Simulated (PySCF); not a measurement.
# RPA@PBE/6-31G(d) (spherical functions) run of H2P (SMILES [PH2])

Aim: the vertical ionisation energy of H2P at RPA@PBE/6-31G* (spherical functions), from 2 runs. 

The results are computed with PySCF 2.14.0.

### Step 1. The structure to begin with

The species is H2P (3 atoms), typed as a doublet with charge 0. As SMILES, `[PH2]`. The shape is that of a PBE0-D4/def2-TZVP optimisation.

Bond lengths: P1–H2 1.424 Å, P1–H3 1.424 Å. Angles: H2–P1–H3 91.5°.

### Step 2. A single-point energy at RPA@PBE/6-31G(d) (spherical functions)

File job.py:

```python
from pyscf import gto, dft
from pyscf.gw.urpa import URPA

mol = gto.Mole()
mol.atom = '''
P      0.993486    -0.584625     0.487946
H      0.216638     1.987028     0.334009
H     -1.210124    -1.402404    -0.821974
'''
mol.max_memory = 1860
mol.verbose = 3
mol.unit = 'bohr'
mol.charge = 0
mol.basis = '6-31g*'
mol.spin = 1
mol.build()

mf = dft.UKS(mol, xc='pbe')
mf.grids.level = 5
mf.conv_tol = 1e-10
mf.kernel()
if not mf.converged:
    mf = mf.newton().run(mf.mo_coeff, mf.mo_occ)

rpa = URPA(mf, frozen=5)
rpa.kernel()
e_exx = mf.to_hf().energy_tot(mf.make_rdm1())
energy = e_exx + rpa.e_corr
print('E = %.10f Eh' % energy)
```

Launch:

```console
$ OMP_NUM_THREADS=1 python job.py
```

Output:

```text
converged SCF energy = -342.312655344666  <S^2> = 0.75354193  2S+1 = 2.0035388
E(URPA) = -342.028136190797  E_corr = -0.179251617325491  E_hf = -341.848884573471
E = -342.0197327319 Eh
```

It took 2.8 s on 1 thread of Arm Neoverse V1, shared host; peak memory 0.19 GiB.

### Step 3. The singlet cation, same level

File calc.py:

```python
from pyscf import gto, dft
from pyscf.gw.rpa import RPA

system = gto.M(
    atom='''
P        0.525730      -0.309370       0.258210
H        0.114640       1.051490       0.176750
H       -0.640370      -0.742120      -0.434970
''',
    max_memory=1860,
    verbose=4,
    charge=1,
    basis='6-31g*',
)

mf = dft.RKS(system)
mf.xc = 'pbe'
mf.conv_tol = 1e-10
mf.grids.level = 5
mf.kernel()
if not mf.converged:
    mf = mf.newton().run(mf.mo_coeff, mf.mo_occ)

rpa = RPA(mf, frozen=5)
rpa.kernel()
e_exx = mf.to_hf().energy_tot(mf.make_rdm1())
e_final = e_exx + rpa.e_corr
print('Final energy', e_final)
```

Launch:

```console
$ OMP_NUM_THREADS=1 python calc.py
```

Output:

```text
PySCF version 2.14.0

[INPUT] num. atoms = 3
[INPUT] num. electrons = 16
[INPUT] charge = 1
[INPUT] spin (= nelec alpha-beta = 2S) = 0
[INPUT] symmetry False subgroup None
[INPUT] Mole.unit = angstrom
[INPUT] Symbol           X                Y                Z      unit          X                Y                Z       unit  Magmom
[INPUT]  1 P      0.525730000000  -0.309370000000   0.258210000000 AA    0.993485715468  -0.584624571157   0.487946182624 Bohr   0.0
[INPUT]  2 H      0.114640000000   1.051490000000   0.176750000000 AA    0.216638202920   1.987028122719   0.334009092517 Bohr   0.0
[INPUT]  3 H     -0.640370000000  -0.742120000000  -0.434970000000 AA   -1.210123918388  -1.402403551562  -0.821974172402 Bohr   0.0

nuclear repulsion = 11.4083856879067
number of shells = 12
number of NR pGTOs = 59
number of NR cGTOs = 22
basis = 6-31g*
ecp = {}

******** <class 'pyscf.dft.rks.RKS'> ********
method = RKS
initial guess = minao
damping factor = 0
level_shift factor = 0
DIIS = <class 'pyscf.scf.diis.CDIIS'>
diis_start_cycle = 1
diis_space = 8
diis_damp = 0
SCF conv_tol = 1e-10
SCF conv_tol_grad = None
SCF max_cycles = 50
direct_scf = True
direct_scf_tol = 1e-13
XC library pyscf.dft.libxc version 7.0.0
    S. Lehtola, C. Steigemann, M. J.T. Oliveira, and M. A.L. Marques.,  SoftwareX 7, 1–5 (2018)
XC functionals = pbe
    J. P. Perdew, K. Burke, and M. Ernzerhof.,  Phys. Rev. Lett. 77, 3865 (1996)
    J. P. Perdew, K. Burke, and M. Ernzerhof.,  Phys. Rev. Lett. 78, 1396 (1997)
    J. P. Perdew, K. Burke, and M. Ernzerhof.,  Phys. Rev. Lett. 77, 3865 (1996)
    J. P. Perdew, K. Burke, and M. Ernzerhof.,  Phys. Rev. Lett. 78, 1396 (1997)
radial grids:
    Treutler-Ahlrichs [JCP 102, 346 (1995); DOI:10.1063/1.469408] (M4) radial grids

becke partition: Becke, JCP 88, 2547 (1988); DOI:10.1063/1.454033
pruning grids: <function nwchem_prune>
grids dens level: 5
symmetrized grids: False
atomic radii adjust function: <function treutler_atomic_radii_adjust>
small_rho_cutoff = 0
Set gradient conv threshold to 1e-05
Initial guess from minao.
tot grids = 90672
init E= -342.189622389638
  HOMO = -0.301141507989332  LUMO = -0.210397993183994  gap/eV = 2.46926
cycle= 1 E= -341.930003225952  delta_E= 0.26  |g|= 0.202  |ddm|= 1.53
  HOMO = -0.615984731171533  LUMO = -0.554527754414152  gap/eV = 1.67233
cycle= 2 E= -341.938070569397  delta_E= -0.00807  |g|= 0.151  |ddm|= 0.666
  HOMO = -0.578351009240461  LUMO = -0.511142570165784  gap/eV = 1.82883
cycle= 3 E= -341.947021758889  delta_E= -0.00895  |g|= 0.0201  |ddm|=  0.3
  HOMO = -0.578010569961104  LUMO = -0.510082110511081  gap/eV = 1.84843
cycle= 4 E= -341.947214094823  delta_E= -0.000192  |g|= 0.00314  |ddm|= 0.0402
  HOMO = -0.577530141612355  LUMO = -0.509771518630581  gap/eV = 1.84381
cycle= 5 E= -341.947218368256  delta_E= -4.27e-06  |g|= 0.000128  |ddm|= 0.00516
  HOMO = -0.577574625698082  LUMO = -0.509787012305655  gap/eV = 1.84459
cycle= 6 E= -341.947218374436  delta_E= -6.18e-09  |g|= 4.93e-06  |ddm|= 0.000214
  HOMO = -0.577573900847861  LUMO = -0.509787377044719  gap/eV = 1.84457
cycle= 7 E= -341.947218374446  delta_E= -9.95e-12  |g|= 1.83e-07  |ddm|= 9.7e-06
  HOMO = -0.577573937234388  LUMO = -0.509787367204582  gap/eV = 1.84457
Extra cycle  E= -341.947218374446  delta_E= 1.71e-13  |g|= 6.92e-08  |ddm|= 4.16e-07
converged SCF energy = -341.947218374446
Default auxbasis cc-pvdz-ri is used for P 6-31g*
Default auxbasis cc-pvdz-ri is used for H 6-31g*

******** <class 'pyscf.gw.rpa.RPA'> ********
method = RPA
nocc = 3  nmo = 17
frozen orbitals = 5
mem_avail = 1710.81  mem_blk = 0.00  auxlen = 104

******** <class 'pyscf.df.df.DF'> ********
auxbasis = auxmol.basis = {'P': 'cc-pvdz-ri', 'H': 'cc-pvdz-ri'}
Lowest orbital energy difference:  6.7787e-02
E(RPA) = -341.683502349079  E_corr = -0.178777841887272  E_hf = -341.504724507192
Final energy -341.6750113684373
```

It took 1.7 s on 1 thread of Arm Neoverse V1, shared host; peak memory 0.18 GiB.

### Step 4. Summary of results

At RPA@PBE/6-31G* (spherical functions), 5 core orbitals frozen:

| quantity | value |
| --- | --- |
| doublet H2P: total energy | -342.01973 Eh |
| doublet H2P: dipole moment (PBE Kohn–Sham density) | 0.98 D |
| doublet H2P: HOMO energy (PBE Kohn–Sham orbitals) (highest over α and β) | -5.92 eV |
| doublet H2P: LUMO energy (PBE Kohn–Sham orbitals) (lowest over α and β) | -4.04 eV |
| doublet H2P: RPA correlation energy (valence) | -179.3 mEh |
| doublet H2P: ⟨S²⟩ | 0.754 |
| singlet cation: total energy | -341.67501 Eh |
| singlet cation: HOMO energy (PBE Kohn–Sham orbitals) | -15.72 eV |
| singlet cation: LUMO energy (PBE Kohn–Sham orbitals) | -13.87 eV |
| singlet cation: HOMO–LUMO gap (PBE Kohn–Sham orbitals) | 1.84 eV |
| singlet cation: RPA correlation energy (valence) | -178.8 mEh |
| vertical ionisation energy (to the singlet cation) | 9.380 eV |

**Reading.** The vertical ionisation energy comes to 9.38 eV (905 kJ/mol). Mulliken charges (singlet cation) of the mean-field density run from +0.14 on H2 to +0.71 on P1; they depend strongly on the basis.
